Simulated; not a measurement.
With PBEsol in a plane-wave PAW code, BeO in the wurtzite structure (P6_3mc) relaxes to a = 2.693 Å, c = 4.373 Å. Be has 4 nearest neighbours from 1.64 Å (tetrahedral); O has 4 nearest neighbours from 1.64 Å (tetrahedral). Its formation energy from the elements is -2.78 eV/atom, with no fitted shifts.

The Kohn–Sham gap is 7.51 eV (direct). The valence maximum lies at Γ and the conduction minimum at Γ. The screened hybrid HSE06 puts the gap at 9.55 eV. The electron mass is 0.54, 0.61, 0.61 mₑ (principal values). The hole mass is 0.38, 3.4, 3.4 mₑ (principal values).

The bulk modulus is 218 GPa. The relaxed-ion elastic constants in GPa are C11 = 437, C12 = 125, C13 = 89.7, C33 = 475, C44 = 138. The elastic constants imply a Debye temperature near 1240 K. Perturbation theory gives ε∞ = 3.11 (xx = yy), 3.17 (zz). Letting the ions move raises it to ε0 = 6.82 (xx = yy), 7.63 (zz). Born charges are Be +1.81, O -1.81 e. The phonon dispersion is stable (no imaginary branch). Without the LO–TO term the highest mode at Γ lies at 871 cm^-1.

Measured, for comparison: gap (eV) 11.29 [Γ/Γ; static lattice; as given in Anna Miglio, Véronique Brousseau-Couture, Emile Godbout et al., npj Computational Materials (2020), arXiv:2011.12765] against 7.51; HSE06 9.55; ε∞ 2.95 [temperature not stated; as given in Jiangang He, Cesare Franchini, Journal of Physics Condensed Matter (2017), arXiv:1706.08159] against 3.13; K_Hill (GPa) 224 [temperature not stated; as given in Cormac Toher, Corey Oses, Jose J. Plata et al., Physical Review Materials (2017), arXiv:1611.05714] against 218. The calculation is for a static lattice.

The PBEsol relaxation kept the symmetry of its start. The references are the lowest solids computed at this level, not always the standard phases (solids in place of the gases).

Potentials: the earlier of the program's two PAW sets. The files were generated under PBE; for other functionals the program regenerates the frozen cores, and for LDA and PBEsol the local potential too.
